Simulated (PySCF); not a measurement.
# C2H− (SMILES [C-]#C): B3LYP/STO-3G

Aim: the energy change on altering one bond length of C2H− at B3LYP/STO-3G, from 2 runs. The job is set up through a Python script.

The calculation is run with PySCF 2.14.0.

12 further runs of the same task are left out: 1 that didn't finish, 11 set aside as unsound or not needed.

**1. The system as given**

C2H−: 3 atoms, total charge -1, spin state singlet. As SMILES, `[C-]#C`. Geometry: relaxed at PBE0-D4/def2-TZVPD.

Bond lengths: C1–C2 1.239 Å, C2–H3 1.071 Å. Angles: C1–C2–H3 180.0°.

**2. A single-point energy at B3LYP/STO-3G**

input.xyz reads:

```xyz
3

C      0.629700     0.896400     0.445600
C     -0.029800    -0.042400    -0.020900
H     -0.599900    -0.854000    -0.424700
```

calc.py reads:

```python
# [C-]#C
from pyscf import gto, dft

molecule = gto.Mole()
molecule.atom = 'input.xyz'
molecule.verbose = 4
molecule.max_memory = 1860
molecule.spin = 0
molecule.charge = -1
molecule.basis = 'sto-3g'
molecule.build()

mf = dft.RKS(molecule, xc='b3lyp')
mf.grids.level = 5
mf.conv_tol = 1e-10
mf.kernel()
if not mf.converged:
    mf = mf.newton().run(mf.mo_coeff, mf.mo_occ)

etot = mf.e_tot
print('E = %.10f Eh' % etot)
```

The run is started by

```sh
$ OMP_NUM_THREADS=1 python calc.py
```

The log of the run:

```text
PySCF version 2.14.0

[INPUT] num. atoms = 3
[INPUT] num. electrons = 14
[INPUT] charge = -1
[INPUT] spin (= nelec alpha-beta = 2S) = 0
[INPUT] symmetry False subgroup None
[INPUT] Mole.unit = angstrom
[INPUT] Symbol           X                Y                Z      unit          X                Y                Z       unit  Magmom
[INPUT]  1 C      0.629700000000   0.896400000000   0.445600000000 AA    1.189960540639   1.693950498060   0.842061961106 Bohr   0.0
[INPUT]  2 C     -0.029800000000  -0.042400000000  -0.020900000000 AA   -0.056313838512  -0.080124387682  -0.039495276003 Bohr   0.0
[INPUT]  3 H     -0.599900000000  -0.854000000000  -0.424700000000 AA   -1.133646702127  -1.613826110379  -0.802566685103 Bohr   0.0

nuclear repulsion = 19.7214800515504
number of shells = 7
number of NR pGTOs = 33
number of NR cGTOs = 11
basis = sto-3g
ecp = {}

******** <class 'pyscf.dft.rks.RKS'> ********
method = RKS
initial guess = minao
damping factor = 0
level_shift factor = 0
DIIS = <class 'pyscf.scf.diis.CDIIS'>
diis_start_cycle = 1
diis_space = 8
diis_damp = 0
SCF conv_tol = 1e-10
SCF conv_tol_grad = None
SCF max_cycles = 50
direct_scf = True
direct_scf_tol = 1e-13
XC library pyscf.dft.libxc version 7.0.0
    S. Lehtola, C. Steigemann, M. J.T. Oliveira, and M. A.L. Marques.,  SoftwareX 7, 1–5 (2018)
XC functionals = b3lyp
    P. J. Stephens, F. J. Devlin, C. F. Chabalowski, and M. J. Frisch.,  J. Phys. Chem. 98, 11623 (1994)
radial grids:
    Treutler-Ahlrichs [JCP 102, 346 (1995); DOI:10.1063/1.469408] (M4) radial grids

becke partition: Becke, JCP 88, 2547 (1988); DOI:10.1063/1.454033
pruning grids: <function nwchem_prune>
grids dens level: 5
symmetrized grids: False
atomic radii adjust function: <function treutler_atomic_radii_adjust>
small_rho_cutoff = 0
Set gradient conv threshold to 1e-05
Initial guess from minao.
tot grids = 109496
init E= -75.7886030828506
  HOMO = -0.247036556336414  LUMO = 0.0981917938360874  gap/eV = 9.39414
cycle= 1 E= -75.5393349595862  delta_E= 0.249  |g|= 0.309  |ddm|= 2.54
  HOMO = 0.301143540715116  LUMO = 0.646643297499134  gap/eV = 9.40153
cycle= 2 E= -75.4872637266366  delta_E= 0.0521  |g|= 0.538  |ddm|= 1.02
  HOMO = 0.229399943425372  LUMO = 0.614806274638086  gap/eV = 10.48744
cycle= 3 E= -75.5748950207192  delta_E= -0.0876  |g|= 0.107  |ddm|= 0.703
  HOMO = 0.218915537109466  LUMO = 0.596859768870989  gap/eV = 10.28439
cycle= 4 E= -75.5780986379757  delta_E= -0.0032  |g|= 0.00518  |ddm|= 0.11
  HOMO = 0.219566752840033  LUMO = 0.597386942520093  gap/eV = 10.28101
cycle= 5 E= -75.5781076404488  delta_E= -9e-06  |g|= 0.000601  |ddm|= 0.00646
  HOMO = 0.219556703527609  LUMO = 0.597394921073491  gap/eV = 10.28150
cycle= 6 E= -75.5781077359725  delta_E= -9.55e-08  |g|= 7.16e-05  |ddm|= 0.000616
  HOMO = 0.219551598339739  LUMO = 0.597394906432962  gap/eV = 10.28164
cycle= 7 E= -75.5781077373502  delta_E= -1.38e-09  |g|= 2.58e-07  |ddm|= 7.58e-05
  HOMO = 0.219551576164476  LUMO = 0.597394886643595  gap/eV = 10.28164
cycle= 8 E= -75.5781077373502  delta_E= -2.84e-14  |g|= 2.68e-08  |ddm|= 4.05e-07
  HOMO = 0.219551584488299  LUMO = 0.597394888662507  gap/eV = 10.28164
Extra cycle  E= -75.5781077373501  delta_E= 1.14e-13  |g|= 6.66e-08  |ddm|= 9.27e-08
converged SCF energy = -75.5781077373501
E = -75.5781077374 Eh
```

Wall time 2 s (1 thread of AMD EPYC 7R43 (Zen 3), shared host); peak memory 0.15 GiB.

**3. The distorted shape, same level**

run.py reads:

```python
from pyscf import gto, dft

mol = gto.Mole()
mol.atom = '''
C      1.728621     2.460794     1.223594
C      0.482347     0.686719     0.342037
H     -1.133647    -1.613826    -0.802567
'''
mol.max_memory = 1860
mol.charge = -1
mol.basis = 'sto-3g'
mol.spin = 0
mol.unit = 'bohr'
mol.verbose = 4
mol.build()

mf = dft.RKS(mol)
mf.xc = 'b3lyp'
mf.grids.level = 5
mf.conv_tol = 1e-10
mf.kernel()
if not mf.converged:
    mf = mf.newton().run(mf.mo_coeff, mf.mo_occ)

e_final = mf.e_tot
print('E = %.10f Eh' % e_final)
```

The run is started by

```sh
$ OMP_NUM_THREADS=1 python run.py
```

The log of the run:

```text
PySCF version 2.14.0

[INPUT] num. atoms = 3
[INPUT] num. electrons = 14
[INPUT] charge = -1
[INPUT] spin (= nelec alpha-beta = 2S) = 0
[INPUT] symmetry False subgroup None
[INPUT] Mole.unit = bohr
[INPUT] Symbol           X                Y                Z      unit          X                Y                Z       unit  Magmom
[INPUT]  1 C      0.914746839518   1.302196105569   0.647498060218 AA    1.728621000000   2.460794000000   1.223594000000 Bohr   0.0
[INPUT]  2 C      0.255247040156   0.363396045106   0.180998185691 AA    0.482347000000   0.686719000000   0.342037000000 Bohr   0.0
[INPUT]  3 H     -0.599900157628  -0.853999941590  -0.424700166636 AA   -1.133647000000  -1.613826000000  -0.802567000000 Bohr   0.0

nuclear repulsion = 18.474409880531
number of shells = 7
number of NR pGTOs = 33
number of NR cGTOs = 11
basis = sto-3g
ecp = {}

******** <class 'pyscf.dft.rks.RKS'> ********
method = RKS
initial guess = minao
damping factor = 0
level_shift factor = 0
DIIS = <class 'pyscf.scf.diis.CDIIS'>
diis_start_cycle = 1
diis_space = 8
diis_damp = 0
SCF conv_tol = 1e-10
SCF conv_tol_grad = None
SCF max_cycles = 50
direct_scf = True
direct_scf_tol = 1e-13
XC library pyscf.dft.libxc version 7.0.0
    S. Lehtola, C. Steigemann, M. J.T. Oliveira, and M. A.L. Marques.,  SoftwareX 7, 1–5 (2018)
XC functionals = b3lyp
    P. J. Stephens, F. J. Devlin, C. F. Chabalowski, and M. J. Frisch.,  J. Phys. Chem. 98, 11623 (1994)
radial grids:
    Treutler-Ahlrichs [JCP 102, 346 (1995); DOI:10.1063/1.469408] (M4) radial grids

becke partition: Becke, JCP 88, 2547 (1988); DOI:10.1063/1.454033
pruning grids: <function nwchem_prune>
grids dens level: 5
symmetrized grids: False
atomic radii adjust function: <function treutler_atomic_radii_adjust>
small_rho_cutoff = 0
Set gradient conv threshold to 1e-05
[... 1 set-up line as earlier in the session ...]
tot grids = 109496
init E= -75.6046836377672
  HOMO = -0.237898249978139  LUMO = 0.0319458415264128  gap/eV = 7.34283
cycle= 1 E= -75.406639877087  delta_E= 0.198  |g|= 0.397  |ddm|= 2.47
  HOMO = 0.269748064350015  LUMO = 0.399988455847592  gap/eV = 3.54402
cycle= 2 E= -74.771900392051  delta_E= 0.635  |g|= 1.44  |ddm|= 2.79
  HOMO = 0.216396801583916  LUMO = 0.415823485759563  gap/eV = 5.42668
cycle= 3 E= -75.4728325276268  delta_E= -0.701  |g|= 0.207  |ddm|= 2.12
  HOMO = 0.181303307929422  LUMO = 0.409640712904371  gap/eV = 6.21338
cycle= 4 E= -75.4932615321371  delta_E= -0.0204  |g|= 0.0668  |ddm|= 0.466
  HOMO = 0.178831260311572  LUMO = 0.409233335496237  gap/eV = 6.26956
cycle= 5 E= -75.4949136302427  delta_E= -0.00165  |g|= 0.00294  |ddm|= 0.0834
  HOMO = 0.178986355486773  LUMO = 0.409276469753599  gap/eV = 6.26651
cycle= 6 E= -75.4949180259731  delta_E= -4.4e-06  |g|= 0.000196  |ddm|= 0.00561
  HOMO = 0.179055368617144  LUMO = 0.409271806864056  gap/eV = 6.26451
cycle= 7 E= -75.4949180481185  delta_E= -2.21e-08  |g|= 2.13e-05  |ddm|= 0.000438
  HOMO = 0.179055672637618  LUMO = 0.40927319118454  gap/eV = 6.26454
cycle= 8 E= -75.4949180482351  delta_E= -1.17e-10  |g|= 2.57e-06  |ddm|= 2.86e-05
  HOMO = 0.179055068366295  LUMO = 0.409273287127062  gap/eV = 6.26456
cycle= 9 E= -75.4949180482375  delta_E= -2.39e-12  |g|= 3.41e-08  |ddm|= 3.32e-06
  HOMO = 0.179055073060422  LUMO = 0.409273288483015  gap/eV = 6.26456
Extra cycle  E= -75.4949180482376  delta_E= -7.11e-14  |g|= 4.2e-08  |ddm|= 1.69e-07
converged SCF energy = -75.4949180482376
E = -75.4949180482 Eh
```

Run time: 2.3 s. Hardware: 1 thread of AMD EPYC 7R43 (Zen 3), shared host; peak memory 0.15 GiB.

**4. Outcome**

At B3LYP/STO-3G:

```
                                                              quantity         value
                                             first shape: total energy  -75.57811 Eh
                                              first shape: HOMO energy       5.97 eV
                                              first shape: LUMO energy      16.26 eV
    first shape: HOMO–LUMO gap (to an unbound level, set by the basis)      10.28 eV
                                         distorted shape: total energy  -75.49492 Eh
                                          distorted shape: HOMO energy       4.87 eV
                                          distorted shape: LUMO energy      11.14 eV
distorted shape: HOMO–LUMO gap (to an unbound level, set by the basis)       6.26 eV
     energy change with the C2–H3 bond stretched from 1.071 to 1.606 Å      2.264 eV
```

**Reading.** With the C2–H3 bond stretched from 1.071 to 1.606 Å the energy rises by 2.26 eV (52 kcal/mol). The first shape isn't relaxed at this level, so the change isn't measured from a minimum. The minimal basis adds a large error of its own. Mulliken charges (first shape) run from -0.48 on C1 to -0.06 on H3. The HOMO (first shape) lies at positive energy, 5.97 eV; only total energies tell whether the electron is bound. The HOMO (distorted shape) lies at positive energy, 4.87 eV; only total energies tell whether the electron is bound.
